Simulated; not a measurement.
Task: MoSe₂ in space group P6_3/mmc (No. 194; Mo on 2c, Se on 4f) is relaxed with LDA in a plane-wave PAW code. What lattice parameters of the conventional cell result?

Result: a = 3.248 Å, c = 12.742 Å.

Task: Give the free coordinates with the occupied sites.

Result: In one choice of origin and axes:

| atom | site | symmetry | x | y | z |
|---|---|---|---|---|---|
| Mo | 2c | -6m2 | 0.3333 | 0.6667 | 0.2500 |
| Se | 4f | 3m. | 0.6667 | 0.3333 | 0.1199 |

Task: Is it a metal or does it have a gap at this level?

Result: A gap of 0.72 eV, indirect.

Measured, for comparison: gap (eV) 1.09 [bulk 2H; room temperature; as given in Carlos M. O. Bastos, Rafael Besse, Juarez L. F. Da Silva et al., Physical Review Materials (2019), arXiv:1903.08112] against 0.72 (no spin–orbit coupling); a (Å) 3.289 [room temperature; 300 K; as given in arXiv:1605.07067] against 3.248; c (Å) 12.927 [room temperature; 300 K; as given in arXiv:1605.07067] against 12.742. The calculation is for a static lattice.

The LDA relaxation kept the symmetry of its start; phonons on a q-mesh show no instability. The run is not spin-polarised. A crystal of weakly bound layers computed without a dispersion correction: the cell and the soft elastic constants depend strongly on that. Scalar-relativistic: spin–orbit coupling is off unless named, which matters more the heavier the elements.

Potentials: the earlier of the program's two PAW sets. The files were generated under PBE; for other functionals the program regenerates the frozen cores, and for LDA and PBEsol the local potential too.
